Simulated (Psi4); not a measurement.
**CH4O (methanol): CCSD/def2-TZVP**

What is the vertical ionisation energy of CH4O (methanol) at CCSD/def2-TZVP? 

The results are computed with Psi4 1.11.

**Experimental background.**

NIST CCCBDB quotes, for the gas: vertical ionisation energy 10.96 eV.

The results are compared with them further down.

### 1 Starting point

The species is CH4O (6 atoms), meant as a singlet with charge 0. SMILES: `CO`. The coordinates come from a PBE0-D4/def2-TZVP relaxation.

Bond lengths: C1–O2 1.409 Å, C1–H3 1.090 Å, C1–H4 1.097 Å, C1–H5 1.097 Å, O2–H6 0.959 Å. Angles: C1–O2–H6 108.5°, O2–C1–H3 107.0°, O2–C1–H4 112.4°, O2–C1–H5 112.4°, H3–C1–H4 108.1°, H3–C1–H5 108.1°, H4–C1–H5 108.6°.

### 2 The energy at CCSD/def2-TZVP

File calc.inp:

```
memory 1600 MB

molecule system {
  C     -0.088400    -0.207400    -0.275700
  O     -0.165000     0.316500     1.030100
  H     -0.864700    -0.968400    -0.360900
  H      0.878800    -0.683600    -0.479200
  H     -0.272700     0.554400    -1.043400
  H      0.512100     0.988500     1.129100
  symmetry c1
}

set basis def2-TZVP
set puream true
set e_convergence 1e-09
set d_convergence 1e-08
set scf_type pk
set num_frozen_docc 2

energy_value = energy("ccsd")
print_variables()
```

Launch:

```
$ psi4 -n 1 calc.inp calc.out
```

calc.out:

```text
Psi4 1.11 release

   => Loading Basis Set <=

    Name: DEF2-TZVP
    Role: ORBITAL
    Keyword: BASIS

         ---------------------------------------------------------
                                   SCF
                              RHF Reference
                        1 Threads,   1525 MiB Core
         ---------------------------------------------------------

  ==> Geometry <==

    Molecular point group: c1
    Full point group: C1

    Geometry (in Angstrom), charge = 0, multiplicity = 1:

       Center              X                  Y                   Z               Mass
    ------------   -----------------  -----------------  -----------------  -----------------
         C            0.019151806968    -0.284325630626    -0.663121943016    12.000000000000
         O           -0.057448193032     0.239574369374     0.642678056984    15.994914619570
         H           -0.757148193032    -1.045325630626    -0.748321943016     1.007825032230
         H            0.986351806968    -0.760525630626    -0.866621943016     1.007825032230
         H           -0.165148193032     0.477474369374    -1.430821943016     1.007825032230
         H            0.619651806968     0.911574369374     0.741678056984     1.007825032230

  Running in c1 symmetry.

  Rotational constants: A =      4.28819  B =      0.83614  C =      0.80694 [cm^-1]
  Rotational constants: A = 128556.69517  B =  25066.72917  C =  24191.52681 [MHz]
  Nuclear repulsion =   40.458002606553038

  Charge       = 0
  Multiplicity = 1
  Electrons    = 18
  Nalpha       = 9
  Nbeta        = 9

  ==> Algorithm <==

  SCF Algorithm Type is PK.
  DIIS enabled.
  MOM disabled.
  Fractional occupation disabled.
  Guess Type is SAD.
  Energy threshold   = 1.00e-09
  Density threshold  = 1.00e-08
  Integral threshold = 1.00e-12

  ==> Primary Basis <==

  Basis Set: DEF2-TZVP
    Blend: DEF2-TZVP
    Number of shells: 38
    Number of basis functions: 86
    Number of Cartesian functions: 96
    Spherical Harmonics?: true
    Max angular momentum: 3

  ==> Integral Setup <==

  Using in-core PK algorithm.
   Calculation information:
      Number of atoms:                   6
      Number of AO shells:              38
      Number of primitives:             64
      Number of atomic orbitals:        96
      Number of basis functions:        86

      Integral cutoff                 1.00e-12
      Number of threads:                 1

  Performing in-core PK
  Using 13998822 doubles for integral storage.
  We computed 273230 shell quartets total.
  Whereas there are 274911 unique shell quartets.

  ==> DiskJK: Disk-Based J/K Matrices <==

    J tasked:                  Yes
    K tasked:                  Yes
    wK tasked:                  No
    Memory [MiB]:             1144
    Schwarz Cutoff:          1E-12

  Minimum eigenvalue in the overlap matrix is 1.6548915093E-03.
  Reciprocal condition number of the overlap matrix is 2.4011760048E-04.
    Using symmetric orthogonalization.

  ==> Pre-Iterations <==

  SCF Guess: Superposition of Atomic Densities via on-the-fly atomic UHF (no occupation information).

   -------------------------
    Irrep   Nso     Nmo
   -------------------------
     A         86      86
   -------------------------
    Total      86      86
   -------------------------

  ==> Iterations <==

                        Total Energy        Delta E     RMS |[F,P]|

   @RHF iter SAD:  -114.43086389174468   -1.14431e+02   0.00000e+00
   @RHF iter   1:  -115.01380717077944   -5.82943e-01   4.72172e-03 ADIIS/DIIS
   @RHF iter   2:  -115.07308399958538   -5.92768e-02   2.71888e-03 ADIIS/DIIS
   @RHF iter   3:  -115.09136669067843   -1.82827e-02   4.29656e-04 ADIIS/DIIS
   @RHF iter   4:  -115.09230377471309   -9.37084e-04   1.21101e-04 ADIIS/DIIS
   @RHF iter   5:  -115.09237947724016   -7.57025e-05   2.88406e-05 DIIS
   @RHF iter   6:  -115.09238437241909   -4.89518e-06   6.26444e-06 DIIS
   @RHF iter   7:  -115.09238473386350   -3.61444e-07   1.45240e-06 DIIS
   @RHF iter   8:  -115.09238475569279   -2.18293e-08   3.06756e-07 DIIS
   @RHF iter   9:  -115.09238475664061   -9.47821e-10   5.64143e-08 DIIS
   @RHF iter  10:  -115.09238475667100   -3.03828e-11   1.37659e-08 DIIS
   @RHF iter  11:  -115.09238475667254   -1.54898e-12   2.86958e-09 DIIS
  Energy and wave function converged.

  ==> Post-Iterations <==

    Orbital Energies [Eh]
    ---------------------

    Doubly Occupied:

       1A    -20.554388     2A    -11.269673     3A     -1.359477
       4A     -0.923529     5A     -0.692342     6A     -0.620024
       7A     -0.595085     8A     -0.501096     9A     -0.449529

    Virtual:

      10A      0.137288    11A      0.177557    12A      0.230081
      13A      0.231042    14A      0.256289    15A      0.330678
      16A      0.340188    17A      0.463623    18A      0.526979
      19A      0.583609    20A      0.609915    21A      0.619834
      22A      0.659486    23A      0.685508    24A      0.707758
      25A      0.771596    26A      0.880690    27A      0.926678
      28A      0.951981    29A      1.092338    30A      1.116841
      31A      1.250384    32A      1.542868    33A      1.662740
      34A      1.714464    35A      1.776697    36A      1.795056
      37A      1.797635    38A      1.823127    39A      1.863500
      40A      1.957360    41A      2.138881    42A      2.217865
      43A      2.249178    44A      2.285292    45A      2.313919
      46A      2.462673    47A      2.543157    48A      2.562214
      49A      2.598849    50A      2.637530    51A      2.699257
      52A      2.793058    53A      2.844912    54A      2.935326
      55A      3.071723    56A      3.136835    57A      3.137252
      58A      3.251166    59A      3.359778    60A      3.435186
      61A      3.549154    62A      3.637183    63A      3.688145
      64A      3.734967    65A      3.877927    66A      3.894663
      67A      3.916580    68A      4.290280    69A      4.497690
      70A      4.549877    71A      4.711347    72A      4.870893
      73A      5.698192    74A      5.780469    75A      5.909529
      76A      6.196190    77A      6.200611    78A      6.357907
      79A      6.778135    80A      6.954147    81A      7.162486
      82A      7.224514    83A      7.464740    84A      7.624252
      85A     23.406832    86A     45.148524

    Final Occupation by Irrep:
              A
    DOCC [     9 ]
    NA   [     9 ]
    NB   [     9 ]

  @RHF Final Energy:  -115.09238475667254

   => Energetics <=

    Nuclear Repulsion Energy =             40.4580026065530376
    One-Electron Energy =                -237.1704891287612895
    Two-Electron Energy =                  81.6201017655357077
    Total Energy =                       -115.0923847566725442

Computation Completed

Properties will be evaluated at   0.000000,   0.000000,   0.000000 [a0]

Properties computed using the SCF density matrix

 Multipole Moments:

 ------------------------------------------------------------------------------------
     Multipole            Electronic (a.u.)      Nuclear  (a.u.)        Total (a.u.)
 ------------------------------------------------------------------------------------

 L = 1.  Multiply by 2.5417464519 to convert [e a0] to [Debye]
 Dipole X            :         -0.1694724            0.6406786            0.4712063
 Dipole Y            :          0.6018226           -0.3895885            0.2122341
 Dipole Z            :          1.6654466           -2.1569239           -0.4914773
 Magnitude           :                                                    0.7131820

 ------------------------------------------------------------------------------------

	total time  =          1 seconds =       0.02 minutes
 MINTS: Wrapper to libmints.

   Calculation information:
      Number of threads:                 1
      Number of atoms:                   6
      Number of AO shells:              38
      Number of SO shells:              38
      Number of primitives:             64
      Number of atomic orbitals:        96
      Number of basis functions:        86

      Number of irreps:                  1
      Integral cutoff                 1.00e-12
      Number of functions per irrep: [  86 ]

 OEINTS: Overlap, kinetic, potential, dipole, and quadrupole integrals
         stored in file 35.

      Computing two-electron integrals...done
      Computed 6768544 non-zero two-electron integrals.
        Stored in file 33.

	Wfn Parameters:
	--------------------
	Wavefunction         = CCSD
	Number of irreps     = 1
	Number of MOs        = 86
	Number of active MOs = 84
	AO-Basis             = NONE
	Semicanonical        = false
	Reference            = RHF
	Print Level          = 1

	IRREP	# MOs	# FZDC	# DOCC	# SOCC	# VIRT	# FZVR
	-----	-----	------	------	------	------	------
	 A	   86	    2	    7	    0	    77	    0
	Transforming integrals...
	IWL integrals will be deleted.
	(OO|OO)...
	Presorting SO-basis two-electron integrals.
	Sorting File: SO Ints (nn|nn) nbuckets = 1
	Constructing frozen core operators
	Starting first half-transformation.
	Sorting half-transformed integrals.
	First half integral transformation complete.
	Starting second half-transformation.
	Two-electron integral transformation complete.
	(OO|OV)...
	Starting second half-transformation.
	Two-electron integral transformation complete.
	(OO|VV)...
	Starting second half-transformation.
	Two-electron integral transformation complete.
	(OV|OO)...
	Starting first half-transformation.
	Sorting half-transformed integrals.
	First half integral transformation complete.
	Starting second half-transformation.
	Two-electron integral transformation complete.
	(OV|OV)...
	Starting second half-transformation.
	Two-electron integral transformation complete.
	(OV|VV)...
	Starting second half-transformation.
	Two-electron integral transformation complete.
	(VV|OO)...
	Starting first half-transformation.
	Sorting half-transformed integrals.
	First half integral transformation complete.
	Starting second half-transformation.
	Two-electron integral transformation complete.
	(VV|OV)...
	Starting second half-transformation.
	Two-electron integral transformation complete.
	(VV|VV)...
	Starting second half-transformation.
	Two-electron integral transformation complete.
	Frozen core energy     =   -106.56492993804871

	Size of irrep 0 of <ab|cd> integrals:     35.153 (MW) /    281.224 (MB)
	Total:                                    35.153 (MW) /    281.224 (MB)

	Size of irrep 0 of <ia|bc> integrals:      3.196 (MW) /     25.566 (MB)
	Total:                                     3.196 (MW) /     25.566 (MB)

	Size of irrep 0 of tijab amplitudes:       0.291 (MW) /      2.324 (MB)
	Total:                                     0.291 (MW) /      2.324 (MB)

	Nuclear Rep. energy          =     40.45800260655304
	SCF energy                   =   -115.09238475667254
	One-electron energy          =    -87.68875215555072
	Two-electron energy          =     38.70329473037316
	Reference energy             =   -115.09238475667323

	total time  =          3 seconds =       0.05 minutes
            **************************
            *                        *
            *        CCENERGY        *
            *                        *
            **************************

    Nuclear Rep. energy (wfn)     =   40.458002606553038
    SCF energy          (wfn)     = -115.092384756672544
    Reference energy    (file100) = -115.092384756673226

    Input parameters:
    -----------------
    Wave function   =     CCSD
    Reference wfn   =     RHF
    Brueckner       =     No
    Memory (Mbytes) =     1600.0
    Maxiter         =     50
    R_Convergence   =     1.0e-07
    E_Convergence   =     1.0e-09
    Restart         =     Yes
    DIIS            =     Yes
    AO Basis        =     NONE
    ABCD            =     NEW
    Cache Level     =     2
    Cache Type      =     LOW
    Print Level     =     1
    Num. of threads =     1
    # Amps to Print =     10
    Print MP2 Amps? =     No
    Analyze T2 Amps =     No
    Print Pair Ener =     No
    Local CC        =     No
    SCS-MP2         =     False
    SCSN-MP2        =     False
    SCS-CCSD        =     False

MP2 correlation energy -0.4151592623944392
                Solving CC Amplitude Equations
                ------------------------------
  Iter             Energy              RMS        T1Diag      D1Diag    New D1Diag    D2Diag
  ----     ---------------------    ---------   ----------  ----------  ----------   --------
     0        -0.415159262394439    0.000e+00    0.000000    0.000000    0.000000    0.127097
     1        -0.424319131194555    4.886e-02    0.007549    0.015390    0.015390    0.128670
     2        -0.434164234789972    1.576e-02    0.007755    0.015565    0.015565    0.134360
     3        -0.435618857277886    5.498e-03    0.008645    0.017765    0.017765    0.135773
     4        -0.435553892961363    1.242e-03    0.008709    0.017877    0.017877    0.136003
     5        -0.435594211240188    4.332e-04    0.008745    0.017989    0.017989    0.136089
     6        -0.435599218838354    1.202e-04    0.008755    0.018009    0.018009    0.136091
     7        -0.435597477319278    4.333e-05    0.008757    0.018010    0.018010    0.136088
     8        -0.435597662566206    1.638e-05    0.008759    0.018011    0.018011    0.136088
     9        -0.435597668985390    4.772e-06    0.008759    0.018011    0.018011    0.136088
    10        -0.435597465196432    1.536e-06    0.008759    0.018011    0.018011    0.136087
    11        -0.435597526596728    4.915e-07    0.008759    0.018010    0.018010    0.136088
    12        -0.435597516068891    1.148e-07    0.008759    0.018010    0.018010    0.136088
    13        -0.435597520996765    4.041e-08    0.008759    0.018010    0.018010    0.136088
    14        -0.435597522062977    1.061e-08    0.008759    0.018010    0.018010    0.136088
    15        -0.435597522003217    3.964e-09    0.008759    0.018010    0.018010    0.136088
    16        -0.435597522042145    1.329e-09    0.008759    0.018010    0.018010    0.136088

    Iterations converged.

    Largest TIA Amplitudes:
              3  13        -0.0108465818
              3   6        -0.0078850731
              4   2        -0.0063016498
              3   3        -0.0062571631
              2   4        -0.0059189106
              5   9         0.0057945975
              6   6         0.0055922883
              4  12        -0.0055412642
              6  13         0.0053434366
              4   5         0.0051625337

    Largest TIjAb Amplitudes:
      6   6  13  13        -0.0291808783
      3   3  11  11        -0.0196224421
      4   4   8   8        -0.0195135786
      2   2  15  15        -0.0184465515
      5   5  12  12        -0.0176362837
      3   6  11  13        -0.0164461781
      6   3  13  11        -0.0164461781
      3   3  13  13        -0.0163426337
      2   2   9   9        -0.0161134630
      4   4   9   9        -0.0155133108

    SCF energy       (wfn)                    = -115.092384756672544
    Reference energy (file100)                = -115.092384756673226

    Opposite-spin MP2 correlation energy      =   -0.318504338776367
    Same-spin MP2 correlation energy          =   -0.096654923618073
    Singles MP2 correlation energy            =   -0.000000000000000
    MP2 correlation energy                    =   -0.415159262394439
      * MP2 total energy                      = -115.507544019067666

    Opposite-spin CCSD correlation energy     =   -0.347793529641845
    Same-spin CCSD correlation energy         =   -0.087803992400300
    Singles CCSD correlation energy           =    0.000000000000000
    CCSD correlation energy                   =   -0.435597522042145
      * CCSD total energy                     = -115.527982278715371

  Variable Map:
  ----------------------------------------------------------------------------
  "CC D1 DIAGNOSTIC"                      =>       0.018010429304
  "CC D2 DIAGNOSTIC"                      =>       0.136087514772
  "CC NEW D1 DIAGNOSTIC"                  =>       0.018010429304
  "CC T1 DIAGNOSTIC"                      =>       0.008758869112
  "CCSD CORRELATION ENERGY"               =>      -0.435597522042
  "CCSD DOUBLES ENERGY"                   =>      -0.435597522042
  "CCSD ITERATIONS"                       =>      16.000000000000
  "CCSD OPPOSITE-SPIN CORRELATION ENERGY" =>      -0.347793529642
  "CCSD SAME-SPIN CORRELATION ENERGY"     =>      -0.087803992400
  "CCSD SINGLES ENERGY"                   =>       0.000000000000
  "CCSD TOTAL ENERGY"                     =>    -115.527982278715
  "CURRENT CORRELATION ENERGY"            =>      -0.435597522042
  "CURRENT ENERGY"                        =>    -115.527982278715
  "CURRENT REFERENCE ENERGY"              =>    -115.092384756673
  "DD SOLVATION ENERGY"                   =>       0.000000000000
  "HF KINETIC ENERGY"                     =>     114.974343245286
  "HF POTENTIAL ENERGY"                   =>    -230.066728001959
  "HF TOTAL ENERGY"                       =>    -115.092384756673
  "HF VIRIAL RATIO"                       =>       2.001026676979
  "MP2 CORRELATION ENERGY"                =>      -0.415159262394
  "MP2 DOUBLES ENERGY"                    =>      -0.415159262394
  "MP2 OPPOSITE-SPIN CORRELATION ENERGY"  =>      -0.318504338776
  "MP2 SAME-SPIN CORRELATION ENERGY"      =>      -0.096654923618
  "MP2 SINGLES ENERGY"                    =>      -0.000000000000
  "MP2 TOTAL ENERGY"                      =>    -115.507544019068
  "NUCLEAR REPULSION ENERGY"              =>      40.458002606553
  "ONE-ELECTRON ENERGY"                   =>    -237.170489128761
  "PCM POLARIZATION ENERGY"               =>       0.000000000000
  "PE ENERGY"                             =>       0.000000000000
  "SCF ITERATION ENERGY"                  =>    -115.092384756673
  "SCF ITERATIONS"                        =>      11.000000000000
  "SCF TOTAL ENERGY"                      =>    -115.092384756673
  "TWO-ELECTRON ENERGY"                   =>      81.620101765536

  Array Variable Map:
  ----------------------------------------------------------------------------
  "CURRENT DIPOLE"                        =>       0.471206253896 ... -0.491477304695 1 by 3
  "SCF DIPOLE"                            =>       0.471206253896 ... -0.491477304695 1 by 3
  "SCF TOTAL ENERGIES"                    =>    -114.430863891745 ... -115.092384756673 1 by 12

    Psi4 run time: 0:00:08.25
```

Wall time 9 s (1 thread of AMD EPYC 9B45 (Zen 5), shared host); peak memory 0.77 GiB.

(Part 1 of 2 ends here.)
